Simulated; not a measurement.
**C₂H₅NS: single points with varied inputs**

Aim: run C₂H₅NS under a spread of inputs, and see what each costs and gives.

Computed with an electronic-structure code, Gaussian basis. Level: the settings change from run to run.

## Step 1: The relaxed structure

An earlier PBE0-D4 in a triple-zeta def2 set relaxation fixed the geometry.

SMILES `N/C=C\S`, 9 atoms, charge 0, spin multiplicity 1.

Atoms are counted from 1 here; the program's logs count them from 0.

Bond lengths: N1–C2 1.363 Å, N1–H5 1.004 Å, N1–H6 1.010 Å, C2–C3 1.341 Å, C2–H7 1.086 Å, C3–S4 1.758 Å, C3–H8 1.081 Å, S4–H9 1.348 Å. Angles: C2–N1–H5 117.6°, C2–N1–H6 115.4°, H5–N1–H6 115.7°, N1–C2–C3 126.2°, N1–C2–H7 114.9°, C3–C2–H7 118.9°, C2–C3–S4 121.6°, C2–C3–H8 120.1°, S4–C3–H8 118.2°, C3–S4–H9 99.3°.

## Step 2: PBE0-DH/aug-pcseg-2

Set apart from the defaults: coordinates scaled by 1.05, high accuracy.

Contents of in.yaml:

```yaml
crystal:
  periodic: [false, false, false]
  atoms:
    - {symbol: N, position_ang: [-0.533262, 0.908847, -0.995161]}
    - {symbol: C, position_ang: [0.412521, -0.127108, -0.713709]}
    - {symbol: C, position_ang: [0.538242, -0.830284, 0.500127]}
    - {symbol: S, position_ang: [-0.673480, -0.611889, 1.875557]}
    - {symbol: H, position_ang: [-0.775926, 1.088444, -2.005414]}
    - {symbol: H, position_ang: [-1.337077, 0.990054, -0.308197]}
    - {symbol: H, position_ang: [1.151971, -0.344021, -1.554885]}
    - {symbol: H, position_ang: [1.369050, -1.592138, 0.632381]}
    - {symbol: H, position_ang: [-0.059112, 0.469481, 2.551452]}
basis:
  gaussian: {orbitals: aug-pcseg-2}
hamiltonian: {xc: {name: PBE0-DH}}
accuracy: high
output: {forces: true}
```

On the command line:

```bash
dft run in.yaml --threads 2 --pin off --events-out ev --progress --plain --max-ram 4352MiB
```

Standard output:

```text
Functional definition: PBE0-DH
  name "PBE0-DH"
  cite "Brémond & Adamo, J. Chem. Phys. 135, 024106 (2011) doi:10.1063/1.3604569"
  cite "Perdew, Burke & Ernzerhof, Phys. Rev. Lett. 77, 3865 (1996) doi:10.1103/PhysRevLett.77.3865"
  parameter a = 1/2
  parameter c = 1/8
  exchange = (1 - a)*pbe_x + a*exact_x
  correlation = (1 - c)*pbe_c + c*(mp2_os + mp2_ss)
4619 factors; integrals over basis functions are off by at most 3.8e-9 eV
mean field evaluation 1: about -14465.1658 eV, gradient 4.6e1 eV
mean field evaluation 2: about -14465.2514 eV, gradient 4.6e1 eV
mean field evaluation 4: about -14469.9607 eV, gradient 4.0e0 eV
mean field evaluation 8: about -14470.0041 eV, gradient 7.5e-1 eV
mean field evaluation 16: about -14470.0054 eV, gradient 2.2e-4 eV
mean field -14470.00541572 eV, -531.7628909056 hartree, gradient 8.6e-8 eV, S^2 0.000000; 0 other end points of the search recorded, 0 dependent functions left out
8 core orbitals not correlated: weight in the atoms' cores, before any rotation towards them, 1.000 or more for the frozen orbitals, at most 0.000 for the correlated occupied ones
reference -14470.00541968 eV, -531.7628910514 hartree; 12, 12 occupied and 283, 283 virtual orbitals, 4619 factors
second order -24.47184601 eV of doubles, -0.00000000 eV of singles
the calculation of the forces begins
Total energy: -14473.06440043 eV, -531.8753065205 hartree
Atom 0 at    -0.533262     0.908847    -0.995161 Å, force    -0.147762    -1.196652     0.087317 eV/Å
Atom 1 at     0.412521    -0.127108    -0.713709 Å, force    -0.438028    -0.285546     1.209085 eV/Å
Atom 2 at     0.538242    -0.830284     0.500127 Å, force    -0.173138     0.933275    -1.602813 eV/Å
Atom 3 at    -0.673480    -0.611889     1.875557 Å, force     1.841952     1.041989    -0.672470 eV/Å
Atom 4 at    -0.775926     1.088444    -2.005414 Å, force     0.491822    -0.552723     2.120325 eV/Å
Atom 5 at    -1.337077     0.990054    -0.308197 Å, force     1.662161    -0.316981    -1.451056 eV/Å
Atom 6 at     1.151971    -0.344021    -1.554885 Å, force    -1.212851     0.377859     1.380144 eV/Å
Atom 7 at     1.369050    -1.592138     0.632381 Å, force    -1.375466     1.269245    -0.210351 eV/Å
Atom 8 at    -0.059112     0.469481     2.551452 Å, force    -0.648689    -1.270465    -0.860180 eV/Å
Dipole moment:     0.019682     0.196360    -0.417267 e Å
```

It took 2.5 min on 2 threads of Arm Neoverse V1, shared host; peak memory 2.8 GiB.

Largest force 2.246 eV/Å, dipole 2.22 D.

## Step 3: r2SCANh/def2-SVPD

Contents of in.yaml:

```yaml
crystal:
  periodic: [false, false, false]
  atoms:
    - {symbol: N, position_ang: [-0.507869, 0.865569, -0.947772]}
    - {symbol: C, position_ang: [0.392877, -0.121055, -0.679723]}
    - {symbol: C, position_ang: [0.512611, -0.790747, 0.476311]}
    - {symbol: S, position_ang: [-0.641409, -0.582751, 1.786245]}
    - {symbol: H, position_ang: [-0.738977, 1.036613, -1.909918]}
    - {symbol: H, position_ang: [-1.273407, 0.942909, -0.293521]}
    - {symbol: H, position_ang: [1.097115, -0.327640, -1.480843]}
    - {symbol: H, position_ang: [1.303857, -1.516322, 0.602268]}
    - {symbol: H, position_ang: [-0.056297, 0.447125, 2.429954]}
basis:
  gaussian: {orbitals: def2-SVPD}
hamiltonian: {xc: {name: r2SCANh}}
```

The command is unchanged.

Standard output:

```text
Functional definition: r2SCANh
  name "r2SCANh"
  cite "Bursch, Neugebauer, Ehlert & Grimme, J. Chem. Phys. 156, 134105 (2022) doi:10.1063/5.0086040"
  cite "Furness, Kaplan, Ning, Perdew & Sun, J. Phys. Chem. Lett. 11, 8208 (2020) doi:10.1021/acs.jpclett.0c02405"
  cite "Furness, Kaplan, Ning, Perdew & Sun, J. Phys. Chem. Lett. 11, 9248 (2020) doi:10.1021/acs.jpclett.0c03077"
  parent r2scan
  parameter a = 0.1
  parameter k0 = 0.174
  parameter k1 = 0.065
  parameter a1 = 4.9479
  exchange = (1 - a)*r2scan_x(k0 = k0, k1 = k1, a1 = a1) + a*exact_x
  correlation = r2scan_c
1103 factors; their error is unknown
mean field evaluation 1: about -14465.7554 eV, gradient 5.0e1 eV
mean field evaluation 2: about -14460.7790 eV, gradient 6.6e1 eV
mean field evaluation 4: about -14471.5169 eV, gradient 4.3e0 eV
mean field evaluation 8: about -14471.5689 eV, gradient 2.2e-1 eV
mean field evaluation 16: about -14471.5607 eV, gradient 2.3e-4 eV
mean field -14471.56071093 eV, -531.8200469504 hartree, gradient 4.2e-5 eV, S^2 0.000000; 0 other end points of the search recorded, 0 dependent functions left out
reference -14471.56072759 eV, -531.8200475626 hartree; 20, 20 occupied and 107, 107 virtual orbitals, 1103 factors
Total energy: -14471.56072759 eV, -531.8200475626 hartree
```

It took 3.7 s on 2 threads of Arm Neoverse V1, shared host.

## Step 4: CAM-B3LYP/6-31G*

This run has charge -1, multiplicity 2, atoms shaken by 0.08 Å, the search for lower states set to light.

Contents of in.yaml:

```yaml
crystal:
  periodic: [false, false, false]
  atoms:
    - {symbol: N, position_ang: [-0.448197, 0.821095, -0.879508]}
    - {symbol: C, position_ang: [0.429647, 0.180946, -0.630582]}
    - {symbol: C, position_ang: [0.554984, -0.697537, 0.490985]}
    - {symbol: S, position_ang: [-0.718339, -0.556047, 1.730612]}
    - {symbol: H, position_ang: [-0.704739, 1.128506, -1.880407]}
    - {symbol: H, position_ang: [-1.138802, 1.039076, -0.326845]}
    - {symbol: H, position_ang: [1.081372, -0.278844, -1.472676]}
    - {symbol: H, position_ang: [1.512418, -1.578537, 0.611679]}
    - {symbol: H, position_ang: [-0.054578, 0.370231, 2.543446]}
basis:
  gaussian: {orbitals: "6-31G*"}
total_charge: -1
magnetization: {spin_polarized: true, initial_magnetization: 1}
hamiltonian: {xc: {name: CAM-B3LYP}}
scf: {lower_state_search: light}
output: {forces: true}
```

The command is unchanged.

Standard output:

```text
Functional definition: CAM-B3LYP
  name "CAM-B3LYP"
  cite "Yanai, Tew & Handy, Chem. Phys. Lett. 393, 51 (2004) doi:10.1016/j.cplett.2004.06.011"
  cite "Iikura, Tsuneda, Yanai & Hirao, J. Chem. Phys. 115, 3540 (2001) doi:10.1063/1.1383587"
  cite "Becke, Phys. Rev. A 38, 3098 (1988) doi:10.1103/PhysRevA.38.3098"
  cite "Lee, Yang & Parr, Phys. Rev. B 37, 785 (1988) doi:10.1103/PhysRevB.37.785"
  cite "Vosko, Wilk & Nusair, Can. J. Phys. 58, 1200 (1980) doi:10.1139/p80-159"
  parameter alpha = 0.19
  parameter beta = 0.46
  parameter omega = 0.33/bohr
  parameter ac = 0.81
  # Exact exchange under (alpha + beta erf(omega r))/r, Becke's under what is left of 1/r.
  exchange = (1 - alpha - beta)*b88_x + beta*b88_x_sr(omega) + alpha*exact_x + beta*exact_x_lr(omega)
  correlation = (1 - ac)*vwn5_c + ac*lyp_c
754 factors; integrals over basis functions are off by at most 8.0e-4 eV
255 factors; integrals over basis functions are off by at most 8.3e-6 eV
mean field evaluation 1: about -14468.8080 eV, gradient 1.8e1 eV
mean field evaluation 2: about -14469.4149 eV, gradient 1.6e1 eV
mean field evaluation 4: about -14470.5770 eV, gradient 9.0e-1 eV
mean field evaluation 8: about -14470.8308 eV, gradient 3.1e-1 eV
mean field evaluation 16: about -14470.8466 eV, gradient 9.0e-2 eV
mean field evaluation 32: about -14470.8493 eV, gradient 2.9e-4 eV
mean field -14470.84926957 eV, -531.7939019627 hartree, gradient 1.2e-5 eV, S^2 0.767862; 4 other end points of the search recorded, 0 dependent functions left out
the calculation of the forces begins
reference -14470.84937860 eV, -531.7939059696 hartree; 21, 20 occupied and 53, 54 virtual orbitals, 754 factors
Total energy: -14470.84937860 eV, -531.7939059696 hartree
Atom 0 at    -0.448197     0.821095    -0.879508 Å, force   -13.963869    14.278472    -9.743491 eV/Å
Atom 1 at     0.429647     0.180946    -0.630582 Å, force    19.689606   -17.272956     4.982943 eV/Å
Atom 2 at     0.554984    -0.697537     0.490985 Å, force     1.658013    -2.003473     0.611262 eV/Å
Atom 3 at    -0.718339    -0.556047     1.730612 Å, force     0.878562    -0.633823    -0.611871 eV/Å
Atom 4 at    -0.704739     1.128506    -1.880407 Å, force    -0.447962    -0.433139    -0.891783 eV/Å
Atom 5 at    -1.138802     1.039076    -0.326845 Å, force    -4.460729     1.313686     4.312210 eV/Å
Atom 6 at     1.081372    -0.278844    -1.472676 Å, force    -0.448633     1.686629     0.987019 eV/Å
Atom 7 at     1.512418    -1.578537     0.611679 Å, force    -2.863329     2.522426    -0.477913 eV/Å
Atom 8 at    -0.054578     0.370231     2.543446 Å, force    -0.041658     0.542178     0.831623 eV/Å
Dipole moment:    -0.166777     0.302455    -0.171242 e Å
```

Wall time 7 s (2 threads of Arm Neoverse V1, shared host).

Largest force 26.662 eV/Å, ⟨S²⟩ 0.768.

## Step 5: LC-wPBE/def2-SVPD

Contents of in.yaml:

```yaml
crystal:
  periodic: [false, false, false]
  atoms:
    - {symbol: N, position_ang: [-0.507869, 0.865569, -0.947772]}
    - {symbol: C, position_ang: [0.392877, -0.121055, -0.679723]}
    - {symbol: C, position_ang: [0.512611, -0.790747, 0.476311]}
    - {symbol: S, position_ang: [-0.641409, -0.582751, 1.786245]}
    - {symbol: H, position_ang: [-0.738977, 1.036613, -1.909918]}
    - {symbol: H, position_ang: [-1.273407, 0.942909, -0.293521]}
    - {symbol: H, position_ang: [1.097115, -0.327640, -1.480843]}
    - {symbol: H, position_ang: [1.303857, -1.516322, 0.602268]}
    - {symbol: H, position_ang: [-0.056297, 0.447125, 2.429954]}
basis:
  gaussian: {orbitals: def2-SVPD}
hamiltonian: {xc: {name: LC-wPBE}}
output: {forces: true}
```

Launched as before.

Standard output:

```text
Functional definition: LC-wPBE
  name "LC-wPBE"
  cite "Vydrov & Scuseria, J. Chem. Phys. 125, 234109 (2006) doi:10.1063/1.2409292"
  cite "Heyd & Scuseria, J. Chem. Phys. 120, 7274 (2004) doi:10.1063/1.1668634"
  cite "Ernzerhof & Perdew, J. Chem. Phys. 109, 3313 (1998) doi:10.1063/1.476928"
  cite "Perdew, Burke & Ernzerhof, Phys. Rev. Lett. 77, 3865 (1996) doi:10.1103/PhysRevLett.77.3865"
  parent pbe
  parameter omega = 0.4/bohr
  exchange = pbe_x_sr(omega) + exact_x_lr(omega)
  correlation = pbe_c
1103 factors; their error is unknown
523 factors; integrals over basis functions are off by at most 3.3e-5 eV
mean field evaluation 1: about -14466.6931 eV, gradient 3.4e1 eV
mean field evaluation 2: about -14468.0477 eV, gradient 2.5e1 eV
mean field evaluation 4: about -14469.3219 eV, gradient 1.4e0 eV
mean field evaluation 8: about -14469.2733 eV, gradient 2.8e-1 eV
mean field evaluation 16: about -14469.2735 eV, gradient 2.6e-5 eV
mean field -14469.27347302 eV, -531.7359925075 hartree, gradient 2.5e-5 eV, S^2 0.000000; 0 other end points of the search recorded, 0 dependent functions left out
the calculation of the forces begins
reference -14469.27347302 eV, -531.7359925078 hartree; 20, 20 occupied and 107, 107 virtual orbitals, 1103 factors
Total energy: -14469.27347302 eV, -531.7359925078 hartree
Atom 0 at    -0.507869     0.865569    -0.947772 Å, force    -0.104480    -0.058540    -0.000843 eV/Å
Atom 1 at     0.392877    -0.121055    -0.679723 Å, force     0.096979    -0.008231     0.189237 eV/Å
Atom 2 at     0.512611    -0.790747     0.476311 Å, force    -0.080736     0.121152    -0.131502 eV/Å
Atom 3 at    -0.641409    -0.582751     1.786245 Å, force    -0.140369     0.028533     0.157643 eV/Å
Atom 4 at    -0.738977     1.036613    -1.909918 Å, force    -0.033871     0.105435    -0.170183 eV/Å
Atom 5 at    -1.273407     0.942909    -0.293521 Å, force    -0.124034     0.085771     0.092343 eV/Å
Atom 6 at     1.097115    -0.327640    -1.480843 Å, force     0.163938    -0.061682    -0.166462 eV/Å
Atom 7 at     1.303857    -1.516322     0.602268 Å, force     0.207471    -0.218801     0.024835 eV/Å
Atom 8 at    -0.056297     0.447125     2.429954 Å, force     0.015102     0.006362     0.004933 eV/Å
Dipole moment:     0.034511     0.218492    -0.439302 e Å
```

Wall time 2.7 s (2 threads of Arm Neoverse V1, shared host).

Largest force 0.303 eV/Å, dipole 2.36 D.

## Step 6: PBE-QIDH/def2-SVPD

Options: atoms shaken by 0.15 Å, density fitting with def2-universal-jkfit.

Contents of in.yaml:

```yaml
crystal:
  periodic: [false, false, false]
  atoms:
    - {symbol: N, position_ang: [-0.573399, 0.643668, -0.835890]}
    - {symbol: C, position_ang: [0.701390, -0.182617, -0.562156]}
    - {symbol: C, position_ang: [0.777384, -0.725258, 0.722092]}
    - {symbol: S, position_ang: [-0.636394, -0.478819, 1.769548]}
    - {symbol: H, position_ang: [-0.752264, 0.861112, -1.807737]}
    - {symbol: H, position_ang: [-1.219849, 0.971366, -0.508579]}
    - {symbol: H, position_ang: [1.287317, -0.301601, -1.383815]}
    - {symbol: H, position_ang: [1.407072, -1.668611, 0.577182]}
    - {symbol: H, position_ang: [-0.136361, 0.372168, 2.203809]}
basis:
  gaussian: {orbitals: def2-SVPD, fitting: {mean_field: def2-universal-jkfit}}
hamiltonian: {xc: {name: PBE-QIDH}}
output: {forces: true}
```

The command is unchanged.

Standard output:

```text
Functional definition: PBE-QIDH
  name "PBE-QIDH"
  cite "Brémond, Sancho-García, Pérez-Jiménez & Adamo, J. Chem. Phys. 141, 031101 (2014) doi:10.1063/1.4890314"
  cite "Perdew, Burke & Ernzerhof, Phys. Rev. Lett. 77, 3865 (1996) doi:10.1103/PhysRevLett.77.3865"
  parameter a = 3^(-1/3)
  parameter c = 1/3
  exchange = (1 - a)*pbe_x + a*exact_x
  correlation = (1 - c)*pbe_c + c*(mp2_os + mp2_ss)
445 factors; integrals over basis functions are off by at most 2.7e-1 eV
mean field evaluation 1: about -14448.0496 eV, gradient 3.6e1 eV
mean field evaluation 2: about -14448.0494 eV, gradient 3.6e1 eV
mean field evaluation 4: about -14450.8583 eV, gradient 3.2e0 eV
mean field evaluation 8: about -14450.8902 eV, gradient 3.5e-2 eV
mean field evaluation 16: about -14450.8902 eV, gradient 1.1e-5 eV
mean field -14450.89018817 eV, -531.0604192499 hartree, gradient 3.6e-6 eV, S^2 0.000000; 0 other end points of the search recorded, 0 dependent functions left out
8 core orbitals not correlated: weight in the atoms' cores, before any rotation towards them, 1.000 or more for the frozen orbitals, at most 0.000 for the correlated occupied ones
reference -14450.89020453 eV, -531.0604198513 hartree; 12, 12 occupied and 107, 107 virtual orbitals, 445 factors
second order -18.92932494 eV of doubles, -0.00000000 eV of singles
the calculation of the forces begins
Total energy: -14457.19997951 eV, -531.2922998049 hartree
Atom 0 at    -0.573399     0.643668    -0.835890 Å, force    20.027919    -9.458286   -11.773024 eV/Å
Atom 1 at     0.701390    -0.182617    -0.562156 Å, force    -7.826438     2.690842     5.319982 eV/Å
Atom 2 at     0.777384    -0.725258     0.722092 Å, force     0.818041    -1.338649    -4.417873 eV/Å
Atom 3 at    -0.636394    -0.478819     1.769548 Å, force    -5.741315   -12.134739    -5.924888 eV/Å
Atom 4 at    -0.752264     0.861112    -1.807737 Å, force     1.092976    -0.334918    -0.357629 eV/Å
Atom 5 at    -1.219849     0.971366    -0.508579 Å, force   -16.206984     7.681770    11.288144 eV/Å
Atom 6 at     1.287317    -0.301601    -1.383815 Å, force     1.917525    -0.443054    -2.378140 eV/Å
Atom 7 at     1.407072    -1.668611     0.577182 Å, force    -0.536243     1.236422     1.610726 eV/Å
Atom 8 at    -0.136361     0.372168     2.203809 Å, force     6.454520    12.100611     6.632703 eV/Å
Dipole moment:     0.056822     0.140861    -0.406141 e Å
```

It took 6.5 s on 2 threads of Arm Neoverse V1, shared host.

Largest force 25.083 eV/Å, dipole 2.08 D.

## Step 7: LC-wPBE/ANO-RCC-VTZP

Set apart from the defaults: relativity set to none, the search for lower states set to off.

Contents of in.yaml:

```yaml
crystal:
  periodic: [false, false, false]
  atoms:
    - {symbol: N, position_ang: [-0.507869, 0.865569, -0.947772]}
    - {symbol: C, position_ang: [0.392877, -0.121055, -0.679723]}
    - {symbol: C, position_ang: [0.512611, -0.790747, 0.476311]}
    - {symbol: S, position_ang: [-0.641409, -0.582751, 1.786245]}
    - {symbol: H, position_ang: [-0.738977, 1.036613, -1.909918]}
    - {symbol: H, position_ang: [-1.273407, 0.942909, -0.293521]}
    - {symbol: H, position_ang: [1.097115, -0.327640, -1.480843]}
    - {symbol: H, position_ang: [1.303857, -1.516322, 0.602268]}
    - {symbol: H, position_ang: [-0.056297, 0.447125, 2.429954]}
basis:
  gaussian: {orbitals: ANO-RCC-VTZP}
hamiltonian: {xc: {name: LC-wPBE}, pseudopotentials: {relativity: none}}
scf: {lower_state_search: off}
output: {forces: true}
```

Launched as before.

Standard output:

```text
Functional definition: LC-wPBE
  name "LC-wPBE"
  cite "Vydrov & Scuseria, J. Chem. Phys. 125, 234109 (2006) doi:10.1063/1.2409292"
  cite "Heyd & Scuseria, J. Chem. Phys. 120, 7274 (2004) doi:10.1063/1.1668634"
  cite "Ernzerhof & Perdew, J. Chem. Phys. 109, 3313 (1998) doi:10.1063/1.476928"
  cite "Perdew, Burke & Ernzerhof, Phys. Rev. Lett. 77, 3865 (1996) doi:10.1103/PhysRevLett.77.3865"
  parent pbe
  parameter omega = 0.4/bohr
  exchange = pbe_x_sr(omega) + exact_x_lr(omega)
  correlation = pbe_c
these checks for a lower state are left out or cut short: stability, starts, cluster_reference, orbital_swaps, neighbouring_geometries, increment
1282 factors; their error is unknown
492 factors; integrals over basis functions are off by at most 3.1e-5 eV
mean field evaluation 1: about -14465.9321 eV, gradient 4.3e1 eV
mean field evaluation 2: about -14467.4880 eV, gradient 3.4e1 eV
mean field evaluation 4: about -14469.6596 eV, gradient 1.9e0 eV
mean field evaluation 8: about -14469.6719 eV, gradient 4.9e-2 eV
mean field evaluation 16: about -14469.6173 eV, gradient 7.0e-3 eV
mean field -14469.61730113 eV, -531.7486279575 hartree, gradient 2.7e-6 eV, S^2 0.000000; 0 other end points of the search recorded, 0 dependent functions left out
the calculation of the forces begins
reference -14469.61730113 eV, -531.7486279578 hartree; 20, 20 occupied and 174, 174 virtual orbitals, 1282 factors
WARN: the results are in doubt because the basis set is contracted for relativity, which is off
Total energy: -14469.61730113 eV, -531.7486279578 hartree
Atom 0 at    -0.507869     0.865569    -0.947772 Å, force    -0.193633     0.003987     0.000162 eV/Å
Atom 1 at     0.392877    -0.121055    -0.679723 Å, force     0.199290    -0.259941     0.336870 eV/Å
Atom 2 at     0.512611    -0.790747     0.476311 Å, force    -0.062269     0.188405    -0.280419 eV/Å
Atom 3 at    -0.641409    -0.582751     1.786245 Å, force     0.145961     0.171593     0.054559 eV/Å
Atom 4 at    -0.738977     1.036613    -1.909918 Å, force     0.020533     0.018722     0.041385 eV/Å
Atom 5 at    -1.273407     0.942909    -0.293521 Å, force     0.051194     0.028831    -0.058062 eV/Å
Atom 6 at     1.097115    -0.327640    -1.480843 Å, force    -0.029870     0.001826     0.051175 eV/Å
Atom 7 at     1.303857    -1.516322     0.602268 Å, force    -0.045414     0.029289    -0.020541 eV/Å
Atom 8 at    -0.056297     0.447125     2.429954 Å, force    -0.085792    -0.182711    -0.125128 eV/Å
Dipole moment:     0.031716     0.214235    -0.443135 e Å
In doubt: the basis set is contracted for relativity, which is off
Checks for a lower state left out: stability, starts, cluster_reference, orbital_swaps, neighbouring_geometries, increment
```

Run time: 11 s. Hardware: 2 threads of Arm Neoverse V1, shared host; peak memory 0.47 GiB.

Largest force 0.470 eV/Å, dipole 2.37 D. The log holds a warning on this run.

(Part 1 of 2 ends here.)
